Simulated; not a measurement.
# BH₂− (triplet): wave-function methods side by side at distance B1–H2 = 0.989 Å, 6-31++G**, part 2 of 2

Gaussian basis; 6-31++G**, core rule «outside noble gas», up to 1 orbitals frozen. Earlier steps stand in the parts before.

### 12 CASSCF and MRCISD+Q(relaxed), 6 electrons in 6 orbitals

File in.yaml:

```yaml
crystal:
  periodic: [false, false, false]
  atoms:
    - {symbol: B, position_ang: [0.000000, -0.074440, -0.015608]}
    - {symbol: H, position_ang: [0.000000, 0.351782, -0.908052]}
    - {symbol: H, position_ang: [0.000000, 0.446644, 1.075465]}
basis:
  gaussian: {orbitals: "6-31++G**"}
total_charge: -1
magnetization: {spin_polarized: false, initial_magnetization: 2}
correlation: {method: fic_mrcisd_q_relaxed, electrons: outside_noble_gas, active_space: {window: {electrons: 6, orbitals: 6}, shells: [{species: B, l: s, shell: 2}, {species: B, l: p, shell: 2}, {species: H, l: s, shell: 1}]}}
```

Started as:

```bash
dft run in.yaml --threads 1 --pin off --events-out ev --progress --plain --max-ram 2393MiB
```

Standard output, shortened:

```text
Functional definition: HF
  name "HF"
  cite "Fock, Z. Phys. 61, 126 (1930) doi:10.1007/BF01340294"
  parent pbe
[...]
492 factors; integrals over basis functions are off by at most 1.8e-7 eV
[...]
mean field -699.52290353 eV, -25.7069925510 hartree, gradient 4.0e-6 eV, S^2 2.000000; 2 other end points of the search recorded, 0 dependent functions left out
reference -699.52290353 eV, -25.7069925510 hartree; 5, 3 occupied and 26, 28 virtual orbitals, 492 factors
state -700.21494505 eV, -25.7324246078 hartree
contracted CI cycle   1: correlation -0.00000000 eV, -0.0000000000 hartree, residual 1.21e1 eV
contracted CI cycle   2: correlation -1.91222502 eV, -0.0702729735 hartree, residual 2.81e0 eV
contracted CI cycle   3: correlation -2.02923746 eV, -0.0745731011 hartree, residual 8.98e-1 eV
contracted CI cycle   4: correlation -2.04467632 eV, -0.0751404689 hartree, residual 3.93e-1 eV
contracted CI cycle   5: correlation -2.04776860 eV, -0.0752541079 hartree, residual 1.64e-1 eV
contracted CI cycle   6: correlation -2.04827006 eV, -0.0752725362 hartree, residual 7.45e-2 eV
contracted CI cycle   7: correlation -2.04835959 eV, -0.0752758266 hartree, residual 3.27e-2 eV
contracted CI cycle   8: correlation -2.04837869 eV, -0.0752765285 hartree, residual 1.46e-2 eV
contracted CI cycle   9: correlation -2.04838257 eV, -0.0752766710 hartree, residual 6.08e-3 eV
contracted CI cycle  10: correlation -2.04838322 eV, -0.0752766948 hartree, residual 2.59e-3 eV
contracted CI cycle  11: correlation -2.04838333 eV, -0.0752766990 hartree, residual 1.09e-3 eV
state -700.21494505 eV, -25.7324246078 hartree; corrected -702.35297740 eV, -25.8109958475 hartree
Total energy: -702.35297740 eV, -25.8109958475 hartree
Checks for a lower state left out: starts, orbital_swaps
```

Run time: 0.69 s. Hardware: 1 thread of Arm Neoverse V2, shared host.

From the report: 200 determinants; active occupations 1.99, 1.98, 1.00, 1.00, 0.02, 0.01.

### 13 CASSCF and NEVPT2, 6 electrons in 6 orbitals

File in.yaml:

```yaml
crystal:
  periodic: [false, false, false]
  atoms:
    - {symbol: B, position_ang: [0.000000, -0.074440, -0.015608]}
    - {symbol: H, position_ang: [0.000000, 0.351782, -0.908052]}
    - {symbol: H, position_ang: [0.000000, 0.446644, 1.075465]}
basis:
  gaussian: {orbitals: "6-31++G**"}
total_charge: -1
magnetization: {spin_polarized: false, initial_magnetization: 2}
correlation: {method: sc_nevpt2, electrons: outside_noble_gas, active_space: {window: {electrons: 6, orbitals: 6}, shells: [{species: B, l: s, shell: 2}, {species: B, l: p, shell: 2}, {species: H, l: s, shell: 1}]}}
```

Same command.

Standard output:

```text
Functional definition: HF
  name "HF"
  cite "Fock, Z. Phys. 61, 126 (1930) doi:10.1007/BF01340294"
  parent pbe
  exchange = exact_x
  correlation = 0
492 factors; integrals over basis functions are off by at most 1.8e-7 eV
mean field evaluation 1: about -697.3615 eV, gradient 1.6e1 eV
mean field evaluation 2: about -697.3726 eV, gradient 1.6e1 eV
mean field evaluation 4: about -699.4769 eV, gradient 1.6e0 eV
mean field evaluation 8: about -699.5229 eV, gradient 3.1e-3 eV
mean field evaluation 16: about -699.5172 eV, gradient 3.2e-1 eV
mean field -699.52290353 eV, -25.7069925510 hartree, gradient 4.0e-6 eV, S^2 2.000000; 2 other end points of the search recorded, 0 dependent functions left out
reference -699.52290353 eV, -25.7069925510 hartree; 5, 3 occupied and 26, 28 virtual orbitals, 492 factors
state -700.21494505 eV, -25.7324246078 hartree
state -700.21494505 eV, -25.7324246078 hartree; corrected -701.73032139 eV, -25.7881136611 hartree
Total energy: -701.73032139 eV, -25.7881136611 hartree
Checks for a lower state left out: starts, orbital_swaps
```

Run time: 0.3 s. Hardware: 1 thread of Arm Neoverse V2, shared host.

From the report: 200 determinants; active occupations 1.99, 1.98, 1.00, 1.00, 0.02, 0.01.

### 14 Full CI

File in.yaml:

```yaml
crystal:
  periodic: [false, false, false]
  atoms:
    - {symbol: B, position_ang: [0.000000, -0.074440, -0.015608]}
    - {symbol: H, position_ang: [0.000000, 0.351782, -0.908052]}
    - {symbol: H, position_ang: [0.000000, 0.446644, 1.075465]}
basis:
  gaussian: {orbitals: "6-31++G**"}
total_charge: -1
magnetization: {spin_polarized: false, initial_magnetization: 2}
correlation: {method: fci, electrons: outside_noble_gas}
```

The command is unchanged.

Standard output:

```text
Functional definition: HF
  name "HF"
  cite "Fock, Z. Phys. 61, 126 (1930) doi:10.1007/BF01340294"
  parent pbe
  exchange = exact_x
  correlation = 0
492 factors; integrals over basis functions are off by at most 1.8e-7 eV
mean field evaluation 1: about -697.3615 eV, gradient 1.6e1 eV
mean field evaluation 2: about -697.3726 eV, gradient 1.6e1 eV
mean field evaluation 4: about -699.4769 eV, gradient 1.6e0 eV
mean field evaluation 8: about -699.5229 eV, gradient 3.1e-3 eV
mean field evaluation 16: about -699.5172 eV, gradient 3.2e-1 eV
mean field -699.52290353 eV, -25.7069925510 hartree, gradient 4.0e-6 eV, S^2 2.000000; 2 other end points of the search recorded, 0 dependent functions left out
mean field evaluation 32: about -698.2146 eV, gradient 1.6e0 eV
1 core orbitals not correlated: weight in the atoms' cores, before any rotation towards them, 1.000 or more for the frozen orbitals, at most 0.000 for the correlated occupied ones
reference -699.52290353 eV, -25.7069925510 hartree; 4, 2 occupied and 26, 28 virtual orbitals, 492 factors
state -702.35108079 eV, -25.8109261484 hartree
Total energy: -702.35108079 eV, -25.8109261484 hartree
```

Run time: 67 s. Hardware: 1 thread of Arm Neoverse V2, shared host; peak memory 0.87 GiB.

From the report: 8,141,448 determinants, symmetry A''.

### 15 Natural occupations

Natural occupations of the FCI state about the gap (report; correlated orbitals 1 to 10): 1.964, 1.956, 0.982, 0.980, 0.023, 0.021, 0.018, 0.014, 0.011, 0.010. The count of effectively unpaired electrons, Σ n²(2 − n)², is 2.02; a single determinant of this spin has 2.

### 16 All levels against the top one

The yardstick is full CI for this spin, exact in this basis with these frozen cores. Rows without a time come out of other runs: HF, MP2 and CCSD of CCSD(T), CCSDT of CCSDT(Q), CASSCF and MRCISD of the multireference runs. The times of RCCSD(T), UCCSD(T) include forces.

Differences are taken before rounding.

| method | energy from the lowest ROHF (meV) | from FCI (meV) | time |
| --- | --- | --- | --- |
| ROHF | 0.0 | +2828.2 |  |
| UHF | -57.2 | +2771.0 |  |
| RMP2 | -2262.4 | +565.8 |  |
| UMP2 | -2273.2 | +555.0 |  |
| CISD | -2684.6 | +143.6 | 0.45 s |
| RCCSD | -2755.8 | +72.4 |  |
| UCCSD | -2756.5 | +71.7 |  |
| RCCSD(T) | -2812.8 | +15.4 | 0.96 s |
| UCCSD(T) | -2813.2 | +15.0 | 1.1 s |
| BCCD(T) | -2812.8 | +15.4 | 0.69 s |
| RCCSDT | -2826.3 | +1.9 |  |
| UCCSDT | -2826.7 | +1.5 |  |
| RCCSDT(Q) | -2828.0 | +0.2 | 4.3 s |
| UCCSDT(Q) | -2828.5 | -0.3 | 4.1 s |
| CASSCF pair | -374.6 | +2453.6 |  |
| NEVPT2 pair | -2225.0 | +603.2 | 0.21 s |
| MRCISD pair | -2706.9 | +121.3 |  |
| MRCISD+Q pair | -2820.0 | +8.2 | 0.42 s |
| CASSCF valence | -692.0 | +2136.1 |  |
| NEVPT2 valence | -2207.4 | +620.8 | 0.3 s |
| MRCISD valence | -2726.1 | +102.1 |  |
| MRCISD+Q valence | -2814.1 | +14.1 | 0.63 s |
| MRCISD+Q(relaxed) valence | -2830.1 | -1.9 | 0.69 s |
| FCI | -2828.2 | 0 | 67 s |

Among the levels timed on like hardware and quicker than the yardstick, those that no quicker one beats, quickest first: NEVPT2 pair (0.21 s, +603.2 meV); MRCISD+Q pair (0.42 s, +8.2 meV); MRCISD+Q(relaxed) valence (0.69 s, -1.9 meV); UCCSDT(Q) (4.1 s, -0.3 meV); RCCSDT(Q) (4.3 s, +0.2 meV). 

### 17 Summary of results

What follows sums up all 2 parts.

```
                         quantity                                                                                                                          value
          FCI from the ROHF energy                                                                                                                     -2.8282 eV
                    RMP2 from FCI                                                                                                                     +565.8 meV
                    UMP2 from FCI                                                                                                                     +555.0 meV
                   RCCSD from FCI                                                                                                                      +72.4 meV
                RCCSD(T) from FCI                                                                                                                      +15.4 meV
                UCCSD(T) from FCI                                                                                                                      +15.0 meV
               RCCSDT(Q) from FCI                                                                                                                       +0.2 meV
               UCCSDT(Q) from FCI                                                                                                                       -0.3 meV
             NEVPT2 pair from FCI                                                                                                                     +603.2 meV
           MRCISD+Q pair from FCI                                                                                                                       +8.2 meV
          NEVPT2 valence from FCI                                                                                                                     +620.8 meV
levels within 1 kcal/mol (43 meV)  RCCSD(T), UCCSD(T), BCCD(T), RCCSDT, UCCSDT, RCCSDT(Q), UCCSDT(Q), MRCISD+Q pair, MRCISD+Q valence, MRCISD+Q(relaxed) valence
                    T1 diagnostic                                                                                                                          0.024
   effectively unpaired electrons                                                                                                                           2.02
```

**Reading.** RCCSD(T) misses by +15.4 meV, 0.5 % of the correlation energy. One determinant dominates. Of the multireference levels listed MRCISD+Q(relaxed) valence comes nearest in total energy (-1.9 meV), which doesn't show that its space is the better one. These misses are within one basis, not against nature; the frozen cores of restricted and unrestricted runs differ, which can shift their rows.

Levels on UHF freeze UHF's core orbitals, full CI those of ROHF, so the U rows can settle a little off it for that reason alone.

With open shells the CI space here admits some triples and quadruples, so it is larger than plain CISD.
